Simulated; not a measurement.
**P3H (triplet): from a generated start to a stationary point**

Aim: relax a generated start of P3H (triplet) and see which bonds hold.

Program: an electronic-structure code, Gaussian basis. Level of theory: UKS PBE0/def2-TZVP. These are calculated values, not measurements.

### 1 Where the work starts

4 atoms, charge 0, spin multiplicity 3.

Atoms are counted from 1 here; the program's logs count them from 0.

Bond lengths: P1–P2 2.030 Å, P2–P3 2.093 Å, P3–H4 1.399 Å. Angles: P1–P2–P3 106.9°, P2–P3–H4 92.6°.

The start was built by rule and, where that kept it together, relaxed with GFN2-xTB. Sticks and bond lists go by distance. 

### 2 Relaxation

in.yaml reads:

```yaml
crystal:
  periodic: [false, false, false]
  atoms:
    - {symbol: P, position_ang: [-1.656328, -0.469662, -0.003818]}
    - {symbol: P, position_ang: [-0.079221, 0.809110, 0.005851]}
    - {symbol: P, position_ang: [1.654488, -0.364099, -0.002232]}
    - {symbol: H, position_ang: [2.491011, 0.757509, 0.006113]}
basis:
  gaussian: {orbitals: def2-TZVP}
magnetization: {spin_polarized: true, initial_magnetization: 2}
hamiltonian: {xc: pbe0}
relax: {f_tol: 0.004, max_steps: 80}
```

The run is started by

```
$ dft run in.yaml --threads 1 --pin off --events-out ev --progress --plain --max-ram 2176MiB
```

What it wrote:

```text
Functional definition: PBE0
  name "PBE0"
  cite "Adamo & Barone, J. Chem. Phys. 110, 6158 (1999) doi:10.1063/1.478522"
  cite "Perdew, Burke & Ernzerhof, Phys. Rev. Lett. 77, 3865 (1996) doi:10.1103/PhysRevLett.77.3865"
  parent pbe
  parameter a = 0.25
  parameter kappa = 0.804
  parameter beta = 0.06672455060314922
  exchange = (1 - a)*pbe_x(kappa = kappa, mu = beta*pi^2/3) + a*exact_x
  correlation = pbe_c(beta = beta)
890 factors; their error is unknown
mean field evaluation 1: about -27870.2165 eV, gradient 9.6e0 eV
mean field evaluation 2: about -27870.4178 eV, gradient 9.4e0 eV
mean field evaluation 4: about -27871.0087 eV, gradient 1.2e0 eV
mean field evaluation 8: about -27871.0423 eV, gradient 5.7e-2 eV
mean field evaluation 16: about -27871.0705 eV, gradient 4.3e-4 eV
mean field -27871.07054092 eV, -1024.2429506888 hartree, gradient 3.2e-5 eV, S^2 2.088259; 0 other end points of the search recorded, 0 dependent functions left out
the calculation of the forces begins
reference -27871.07056670 eV, -1024.2429516361 hartree; 24, 22 occupied and 93, 95 virtual orbitals, 890 factors
relax step   1: F+E_penalty+E_count = -27871.07054092 eV  Δ(F+E_penalty+E_count) = +0.000e0 eV  max|allowed force component| = 7.075e-1 eV/Å  Δτ_max = 0.0000 Å  (37 SCF iters, accepted)
these checks for a lower state are left out or cut short: starts, cluster_reference, orbital_swaps, neighbouring_geometries, increment
890 factors; their error is unknown
mean field -27871.09190388 eV, -1024.2437357628 hartree, gradient 1.9e-5 eV, S^2 2.093176; 0 other end points of the search recorded, 0 dependent functions left out
the calculation of the forces begins
reference -27871.09192970 eV, -1024.2437367117 hartree; 24, 22 occupied and 93, 95 virtual orbitals, 890 factors
relax step   2: F+E_penalty+E_count = -27871.09190388 eV  Δ(F+E_penalty+E_count) = -2.136e-2 eV  max|allowed force component| = 2.242e-1 eV/Å  Δτ_max = 0.0516 Å  (38 SCF iters, accepted)
these checks for a lower state are left out or cut short: starts, cluster_reference, orbital_swaps, neighbouring_geometries, increment
890 factors; their error is unknown
mean field evaluation 32: about -27871.0956 eV, gradient 4.3e-2 eV
mean field -27871.09560799 eV, -1024.2438718864 hartree, gradient 9.2e-6 eV, S^2 2.096790; 0 other end points of the search recorded, 0 dependent functions left out
the calculation of the forces begins
reference -27871.09563384 eV, -1024.2438728366 hartree; 24, 22 occupied and 93, 95 virtual orbitals, 890 factors
relax step   3: F+E_penalty+E_count = -27871.09560799 eV  Δ(F+E_penalty+E_count) = -3.704e-3 eV  max|allowed force component| = 1.010e-1 eV/Å  Δτ_max = 0.0473 Å  (40 SCF iters, accepted)
these checks for a lower state are left out or cut short: starts, cluster_reference, orbital_swaps, neighbouring_geometries, increment
890 factors; their error is unknown
mean field -27871.09456905 eV, -1024.2438337060 hartree, gradient 8.1e-5 eV, S^2 2.091973; 0 other end points of the search recorded, 0 dependent functions left out
the calculation of the forces begins
reference -27871.09459485 eV, -1024.2438346542 hartree; 24, 22 occupied and 93, 95 virtual orbitals, 890 factors
relax step   4: F+E_penalty+E_count = -27871.09456905 eV  Δ(F+E_penalty+E_count) = +1.039e-3 eV  max|allowed force component| = 1.465e-1 eV/Å  Δτ_max = 0.0314 Å  (36 SCF iters, rejected (line search))
these checks for a lower state are left out or cut short: starts, cluster_reference, orbital_swaps, neighbouring_geometries, increment
890 factors; their error is unknown
mean field -27871.09679586 eV, -1024.2439155399 hartree, gradient 7.7e-5 eV, S^2 2.094451; 0 other end points of the search recorded, 0 dependent functions left out
the calculation of the forces begins
reference -27871.09682168 eV, -1024.2439164890 hartree; 24, 22 occupied and 93, 95 virtual orbitals, 890 factors
relax step   5: F+E_penalty+E_count = -27871.09679586 eV  Δ(F+E_penalty+E_count) = -1.188e-3 eV  max|allowed force component| = 1.017e-2 eV/Å  Δτ_max = 0.0139 Å  (36 SCF iters, accepted)
these checks for a lower state are left out or cut short: starts, cluster_reference, orbital_swaps, neighbouring_geometries, increment
890 factors; their error is unknown
mean field -27871.09680061 eV, -1024.2439157146 hartree, gradient 2.3e-5 eV, S^2 2.094409; 0 other end points of the search recorded, 0 dependent functions left out
the calculation of the forces begins
reference -27871.09682644 eV, -1024.2439166636 hartree; 24, 22 occupied and 93, 95 virtual orbitals, 890 factors
relax step   6: F+E_penalty+E_count = -27871.09680061 eV  Δ(F+E_penalty+E_count) = -4.752e-6 eV  max|allowed force component| = 2.941e-3 eV/Å  Δτ_max = 0.0008 Å  (30 SCF iters, accepted)
890 factors; their error is unknown
mean field evaluation 64: about -27871.0691 eV, gradient 6.7e-2 eV
mean field -27871.09680061 eV, -1024.2439157146 hartree, gradient 2.3e-5 eV, S^2 2.094409; 1 other end points of the search recorded, 0 dependent functions left out
the calculation of the forces begins
reference -27871.09682644 eV, -1024.2439166636 hartree; 24, 22 occupied and 93, 95 virtual orbitals, 890 factors
Total energy: -27871.09682644 eV, -1024.2439166636 hartree
Atom 0 at    -1.600791    -0.512677    -0.004116 Å, force    -0.001588    -0.001326    -0.000010 eV/Å
Atom 1 at    -0.094088     0.881805     0.006375 Å, force     0.002941     0.000305     0.000003 eV/Å
Atom 2 at     1.597242    -0.368663    -0.002279 Å, force    -0.001000     0.001241     0.000009 eV/Å
Atom 3 at     2.507588     0.732393     0.005935 Å, force    -0.000352    -0.000221    -0.000002 eV/Å
Dipole moment:     0.122045     0.047504     0.000375 e Å
```

It took 34 s on 1 thread of Intel Xeon Platinum 8488C, shared host; peak memory 0.29 GiB.

Relaxation path: (the energy doesn't fall at every step)

```
step  energy from step 1 (eV)  largest force component (eV/Å)
   1                   0.0000                          0.7075
   2                  -0.0214                          0.2242
   3                  -0.0251                          0.1010
   4                  -0.0240                          0.1465
   5                  -0.0263                          0.0102
   6                  -0.0263                          0.0029
```

Close pairs (by a distance rule), those that changed most:

```
 bond  before (Å)  after (Å)  change (Å)
P3–H4       1.399      1.429      +0.029
P1–P2       2.030      2.053      +0.023
P2–P3       2.093      2.103      +0.010
```

Mulliken charges at the end point, from the report:

```
atom  value (e)
  P1      -0.01
  P2      -0.01
  P3      -0.06
  H4       0.08
```

At the end: Bond lengths: P1–P2 2.053 Å, P2–P3 2.103 Å, P3–H4 1.429 Å. Angles: P1–P2–P3 100.7°, P2–P3–H4 93.1°.

### 3 Summary of results

| quantity | value |
| --- | --- |
| steps | 6 |
| energy gained | 0.026 eV |
| shift from the start (rms) | 0.061 Å |
| total energy | -27871.0968 eV |
| dipole moment | 0.63 D |
| ⟨S²⟩ | 2.094 |

In words: The bonds of the start are those of the end. P3–H4 went from 1.399 to 1.429 Å. No vibrations were run, so this is a stationary point, not a proven minimum, and this spin need not be the ground state's.
